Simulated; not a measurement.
In r²SCAN+D4 (plane waves, PAW), Mo in the bcc (W type) structure (Im-3m) relaxes to a = 3.144 Å.

Electronic character: metallic (no gap).

Measured, for comparison: a (Å) 3.141 [static lattice; 0 K; as given in Daniel Mejia-Rodriguez, S. B. Trickey, Physical review. B. (2018), arXiv:1807.09216] against 3.144. The calculation is for a static lattice.

Symmetry was held in the r²SCAN+D4 relaxation. The run is not spin-polarised. The pairwise dispersion correction was not fitted to metals. Scalar-relativistic: spin–orbit coupling is off unless named, which matters more the heavier the elements.

Potentials: the later of the program's two PAW sets.
